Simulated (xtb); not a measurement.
xtb input (GFN2-xTB):

```bash
xtb mol.xyz --gfn 2 --ohess tight --chrg 0 --uhf 1
```
mol.xyz:
```
4

C      0.01631230     0.25112031    -0.78604042
C     -0.02635229     0.21267813     0.48774985
H     -0.01168741    -0.72991425    -1.31935539
O     -0.00129155     0.19493406     1.64100534
```

Output:

```
-----------------------------------------------------------
     |                   =====================                   |
     |                           x T B                           |
     |                   =====================                   |
     |                         S. Grimme                         |
     |          Mulliken Center for Theoretical Chemistry        |
     |                    University of Bonn                     |
      -----------------------------------------------------------

   xtb is free software: you can redistribute it and/or modify it under
   the terms of the GNU Lesser General Public License as published by
   the Free Software Foundation, either version 3 of the License, or
   (at your option) any later version.

   xtb is distributed in the hope that it will be useful,
   but WITHOUT ANY WARRANTY; without even the implied warranty of
   MERCHANTABILITY or FITNESS FOR A PARTICULAR PURPOSE.  See the
   GNU Lesser General Public License for more details.

   Cite this work as:
   * C. Bannwarth, E. Caldeweyher, S. Ehlert, A. Hansen, P. Pracht,
     J. Seibert, S. Spicher, S. Grimme, WIREs Comput. Mol. Sci., 2020, 11,
     e01493. DOI: 10.1002/wcms.1493

   for GFN2-xTB:
   * C. Bannwarth, S. Ehlert and S. Grimme., J. Chem. Theory Comput., 2019,
     15, 1652-1671. DOI: 10.1021/acs.jctc.8b01176
   for GFN1-xTB:
   * S. Grimme, C. Bannwarth, P. Shushkov, J. Chem. Theory Comput., 2017,
     13, 1989-2009. DOI: 10.1021/acs.jctc.7b00118
   for GFN0-xTB:
   * P. Pracht, E. Caldeweyher, S. Ehlert, S. Grimme, ChemRxiv, 2019, preprint.
     DOI: 10.26434/chemrxiv.8326202.v1
   for GFN-FF:
   * S. Spicher and S. Grimme, Angew. Chem. Int. Ed., 2020, 59, 15665-15673.
     DOI: 10.1002/anie.202004239

   for ALPB and GBSA implicit solvation:
   * S. Ehlert, M. Stahn, S. Spicher, S. Grimme, J. Chem. Theory Comput.,
     2021, 17, 4250-4261. DOI: 10.1021/acs.jctc.1c00471

   for ddCOSMO and CPCM-X implicit solvation:
   * M. Stahn, S. Ehlert, S. Grimme, J. Phys. Chem. A,
     2023, XX, XXXX-XXXX. DOI: 10.1021/acs.jpca.3c04382

   for DFT-D4:
   * E. Caldeweyher, C. Bannwarth and S. Grimme, J. Chem. Phys., 2017,
     147, 034112. DOI: 10.1063/1.4993215
   * E. Caldeweyher, S. Ehlert, A. Hansen, H. Neugebauer, S. Spicher,
     C. Bannwarth and S. Grimme, J. Chem. Phys., 2019, 150, 154122.
     DOI: 10.1063/1.5090222
   * E. Caldeweyher, J.-M. Mewes, S. Ehlert and S. Grimme, Phys. Chem. Chem. Phys.
     2020, 22, 8499-8512. DOI: 10.1039/D0CP00502A

   for sTDA-xTB:
   * S. Grimme and C. Bannwarth, J. Chem. Phys., 2016, 145, 054103.
     DOI: 10.1063/1.4959605

   in the mass-spec context:
   * V. Asgeirsson, C. Bauer and S. Grimme, Chem. Sci., 2017, 8, 4879.
[...]
 q only:        0.649       0.005       0.547       0.018      -0.434      -1.196
  q+dip:       -0.168       0.007      -0.115       0.027       0.162       0.283
   full:        0.924       0.007       0.776       0.028      -0.625      -1.700

           -------------------------------------------------
          |                Geometry Summary                 |
           -------------------------------------------------

      molecular mass/u    :       41.0288175
   center of mass at/Å    :       -0.0050795       0.1381666       0.6151902
  moments of inertia/u·Å² :        0.5599895E-04   0.4618663E+02   0.4618668E+02
rotational constants/cm⁻¹ :        0.3010348E+06   0.3649895E+00   0.3649890E+00

 * 3 selected distances

     #   Z          #   Z                                           value/Å
     1   6 C        2   6 C                                       1.2489196 (max)
     1   6 C        3   1 H                                       1.0467689 (min)
     2   6 C        4   8 O                                       1.1778783

 * 3 distinct bonds (by element types)

   Z      Z             #   av. dist./Å        max./Å        min./Å
   1 H    6 C           1     1.0467689     1.0467689     1.0467689
   6 C    6 C           1     1.2489196     1.2489196     1.2489196
   6 C    8 O           1     1.1778783     1.1778783     1.1778783

           -------------------------------------------------
          |               Frequency Printout                |
           -------------------------------------------------
 vibrational frequencies (cm⁻¹)
eigval :        0.00     0.00     0.00     0.00     0.00   277.15
eigval :      277.26   490.36   490.42  1341.02  2225.71  3405.45
 reduced masses (amu)
   1: 12.61   2: 12.75   3: 13.29   4: 13.18   5: 13.05   6:  7.35   7:  7.35   8:  7.88
   9:  7.88  10: 13.34  11: 12.18  12:  2.21
 IR intensities (km·mol⁻¹)
   1:  4.97   2:  4.96   3:  0.00   4:  0.01   5:  0.02   6: 56.36   7: 56.37   8:  0.08
   9:  0.09  10: 54.20  11:313.04  12: 53.11
 Raman intensities (Ä⁴*amu⁻¹)
   1:  0.00   2:  0.00   3:  0.00   4:  0.00   5:  0.00   6:  0.00   7:  0.00   8:  0.00
   9:  0.00  10:  0.00  11:  0.00  12:  0.00
 output can be read by thermo (or use thermo option).
 writing <g98.out> molden fake output.
 recommended (thermochemical) frequency scaling factor: 1.0
           -------------------------------------------------
          |             Thermodynamic Functions             |
           -------------------------------------------------

cin symmetry found (for desy threshold:  0.10E+00) used in thermo

          ...................................................
          :                      SETUP                      :
          :.................................................:
          :  # frequencies                           7      :
          :  # imaginary freq.                       0      :
          :  linear?                              true      :
          :  only rotor calc.                    false      :
          :  symmetry                              cin      :
          :  rotational number                       1      :
          :  scaling factor                  1.0000000      :
          :  rotor cutoff                   50.0000000 cm⁻¹ :
          :  imag. cutoff                  -20.0000000 cm⁻¹ :
          :.................................................:

    mode    ω/cm⁻¹     T·S(HO)/kcal·mol⁻¹    T·S(FR)/kcal·mol⁻¹   T·S(vib)
   ------------------------------------------------------------------------
Note: The following floating-point exceptions are signalling: IEEE_DENORMAL
normal termination of xtb
       1    277.15    -0.46248 ( 99.89%)    -0.54864 (  0.11%)    -0.46257
       2    277.26    -0.46229 ( 99.89%)    -0.54853 (  0.11%)    -0.46238
   ------------------------------------------------------------------------

   temp. (K)  partition function   enthalpy   heat capacity  entropy
                                   cal/mol     cal/K/mol   cal/K/mol   J/K/mol
 298.15  VIB   2.24                  860.449      6.107      4.491
         ROT   568.                  592.502      1.987     14.590
         INT  0.127E+04             1452.951      8.094     19.081
         TR   0.254E+27             1481.254      4.968     37.046
         TOT                        2934.2048    13.0621    56.1267   234.8342

       T/K    H(0)-H(T)+PV         H(T)/Eh          T*S/Eh         G(T)/Eh
   ------------------------------------------------------------------------
    298.15    0.467595E-02    0.240572E-01    0.266676E-01   -0.261043E-02
   ------------------------------------------------------------------------

         :::::::::::::::::::::::::::::::::::::::::::::::::::::
         ::                  THERMODYNAMIC                  ::
         :::::::::::::::::::::::::::::::::::::::::::::::::::::
         :: total free energy          -8.731452976581 Eh   ::
         ::.................................................::
         :: total energy               -8.728842545676 Eh   ::
         :: zero point energy           0.019381231328 Eh   ::
         :: G(RRHO) w/o ZPVE           -0.021991662233 Eh   ::
         :: G(RRHO) contrib.           -0.002610430905 Eh   ::
         :::::::::::::::::::::::::::::::::::::::::::::::::::::

optimized geometry written to: xtbopt.xyz

           -------------------------------------------------
          | TOTAL ENERGY               -8.728842545676 Eh   |
          | TOTAL ENTHALPY             -8.704785361336 Eh   |
          | TOTAL FREE ENERGY          -8.731452976581 Eh   |
          | GRADIENT NORM               0.000353672747 Eh/α |
          | HOMO-LUMO GAP               6.639131466331 eV   |
           -------------------------------------------------

------------------------------------------------------------------------
------------------------------------------------------------------------
 total:
 SCF:
 ANC optimizer:
 analytical hessian:
```
